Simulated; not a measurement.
Question: P (black phosphorus, Cmce) is relaxed with plane-wave PAW r²SCAN. What lattice parameters of the conventional cell result?

Answer: a = 3.300 Å, b = 11.017 Å, c = 4.557 Å.

Question: Give the free coordinates with the occupied sites.

Answer: In one choice of origin and axes:

| atom | site | symmetry | x | y | z |
|---|---|---|---|---|---|
| P | 8f | m.. | 0.0000 | 0.4046 | 0.4116 |

Question: Is it a metal or does it have a gap at this level?

Answer: A gap of 0.25 eV, direct.

Measured, for comparison: gap (eV) 0.35 [temperature not stated; as given in arXiv:1807.05623] against 0.25. The calculation is for a static lattice.

The r²SCAN relaxation kept the symmetry of its start. A crystal of weakly bound layers computed without a dispersion correction: the cell and the soft elastic constants depend strongly on that.

Potentials: the earlier of the program's two PAW sets. The files were generated under PBE; for other functionals the program regenerates the frozen cores, and for LDA and PBEsol the local potential too.
